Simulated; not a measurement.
# CHBN (doublet): inputs that go wrong

3 inputs are run for CHBN (doublet) as typed; the log has to tell whether the result can be used and what must change.

Program: an electronic-structure code, Gaussian basis. Level of theory: the settings change from run to run. These are calculated values, not measurements.

## Step 1: What is computed

The geometry is a PBE0/def2-TZVP stationary point (not a proven minimum).

4 atoms, charge 0, spin multiplicity 2.

Atoms are counted from 1 here; the program's logs count them from 0.

Bond lengths: C1–B2 1.408 Å, C1–H4 1.072 Å, B2–N3 1.314 Å. Angles: B2–C1–H4 180.0°, C1–B2–N3 180.0°.

## Step 2: Input 1

File in.yaml:

```yaml
crystal:
  periodic: [false, false, false]
  atoms:
    - {symbol: C, position_ang: [0.000000, 0.000000, 0.764400]}
    - {symbol: B, position_ang: [0.000000, 0.000000, -0.643400]}
    - {symbol: N, position_ang: [0.000000, 0.000000, -1.957100]}
    - {symbol: H, position_ang: [0.000000, 0.000000, 1.836100]}
basis:
  gaussian: {orbitals: 6-31G, point_charges: [{charge: 1.00, position_ang: [3.394, -0.413, -0.186]}]}
magnetization: {spin_polarized: false, initial_magnetization: 1}
correlation: {method: sc_nevpt2, electrons: all, active_space: {window: {electrons: 11, orbitals: 6}}}
scf: {lower_state_search: off}
output: {forces: true}
```

Command:

```
> dft run in.yaml --threads 1 --pin off --events-out ev --progress --plain --max-ram 2393MiB
```

Log:

```text
Functional definition: HF
  name "HF"
  cite "Fock, Z. Phys. 61, 126 (1930) doi:10.1007/BF01340294"
  parent pbe
  exchange = exact_x
  correlation = 0
these checks for a lower state are left out or cut short: stability, starts, cluster_reference, orbital_swaps, neighbouring_geometries, increment
417 factors; integrals over basis functions are off by at most 2.3e-4 eV
mean field evaluation 1: about -3185.4939 eV, gradient 4.4e1 eV
mean field evaluation 2: about -3185.5854 eV, gradient 4.4e1 eV
mean field evaluation 4: about -3192.1920 eV, gradient 7.0e0 eV
mean field evaluation 8: about -3192.4416 eV, gradient 5.5e-1 eV
mean field evaluation 16: about -3192.9163 eV, gradient 1.0e-1 eV
mean field evaluation 32: about -3192.9582 eV, gradient 1.7e-6 eV
mean field -3192.95818749 eV, -117.3390491254 hartree, gradient 1.8e-6 eV, S^2 0.750000; 0 other end points of the search recorded, 0 dependent functions left out
reference -3192.95818749 eV, -117.3390491254 hartree; 10, 9 occupied and 19, 20 virtual orbitals, 417 factors
state -3192.95818749 eV, -117.3390491254 hartree
state -3192.95818749 eV, -117.3390491254 hartree; corrected -3198.29764834 eV, -117.5352706927 hartree
WARN: 5 active orbitals are nearly empty or full. The corrections depend on them more than the energy does, and are more stable in an active space without them
the calculation of the forces begins
Error: an active orbital is full or empty, and SC-NEVPT2 has no forces then: leave it out of the active space
```

Wall time 0.39 s (1 thread of Arm Neoverse V1, shared host).

**Diagnosis.** The run stopped with an error. It says: «an active orbital is full or empty, and SC-NEVPT2 has no forces then: leave it out of the active space». Cure: drop the forces, or choose an active space whose orbitals are all partly filled.

## Step 3: Input 2

File in.yaml:

```yaml
crystal:
  periodic: [false, false, false]
  atoms:
    - {symbol: C, position_ang: [0.000000, 0.000000, 0.764400]}
    - {symbol: B, position_ang: [0.000000, 0.000000, -0.643400]}
    - {symbol: N, position_ang: [0.000000, 0.000000, -1.957100]}
    - {symbol: H, position_ang: [0.000000, 0.000000, 1.836100]}
basis:
  gaussian: {orbitals: cc-pVDZ, point_charges: [{charge: 0.50, position_ang: [3.400, -0.194, -0.608]}]}
magnetization: {spin_polarized: false, initial_magnetization: 1}
correlation: {method: fic_mrcisd_q, electrons: valence}
accuracy: high
output: {forces: true}
```

Same command.

Log:

```text
Error: this correlation method needs an active space: name one as the reference
```

It took 0.03 s on 1 thread of Arm Neoverse V1, shared host.

**Diagnosis.** The run was refused. This method needs an active space and has none. Fix: add an active_space block.

## Step 4: Input 3

File in.yaml:

```yaml
crystal:
  periodic: [false, false, false]
  atoms:
    - {symbol: C, position_ang: [0.000000, 0.000000, 0.764400]}
    - {symbol: B, position_ang: [0.000000, 0.000000, -0.643400]}
    - {symbol: N, position_ang: [0.000000, 0.000000, -1.957100]}
    - {symbol: H, position_ang: [0.000000, 0.000000, 1.836100]}
basis:
  gaussian: {orbitals: STO-3G}
magnetization: {spin_polarized: false, initial_magnetization: 1}
hamiltonian: {pseudopotentials: {relativity: none}}
correlation: {method: fic_nevpt4_sd, electrons: all, active_space: {window: {electrons: 3, orbitals: 2}}}
accuracy: high
nroots: 3
```

Same command.

Log:

```text
Error: YAML parse error: error: line 14 column 1: unknown field `nroots`, expected one of crystal, accuracy, basis, kpoints, hamiltonian, magnetization, projection, total_charge, correlation, batch, efield, external_charges, scf, relax, neb, saddle, md, ramp, phonons, dielectric, real_time, elastic, magnetic_configurations, gw, evaluate, workflow, output, checkpoint, execution
  --> <input>:14:1
   |
12 | correlation: {method: fic_nevpt4_sd, electrons: all, active_space…
13 | accuracy: high
14 | nroots: 3
   | ^ unknown field `nroots`, expected one of crystal, accuracy, basis, kpoints, hamiltonian, magnetization, projection, total_charge, correlation, batch, efield, external_charges, scf, relax, neb, saddle, md, ramp, phonons, dielectric, real_time, elastic, magnetic_configurations, gw, evaluate, workflow, output, checkpoint, execution
```

It took 0.03 s on 1 thread of Arm Neoverse V1, shared host.

What is wrong: The run was refused. The input holds a key that the program doesn't read here. Fix: remove it or spell it as the reference does.

## Step 5: Summary

```tsv
input	level	ended	cause	time
1	NEVPT2(11,6)/6-31G	stopped by an error	an active orbital is full or empty, and SC-NEVPT2 has no forces then: leave it out of the active space	0.39 s
2	'fic_mrcisd_q'/cc-pVDZ	refused	this method needs an active space and has none	0.03 s
3	NEVPT4(SD)(3,2)/STO-3G	refused	the input holds a key that the program doesn't read here	0.03 s
```

1 stopped by an error, 2 refused.
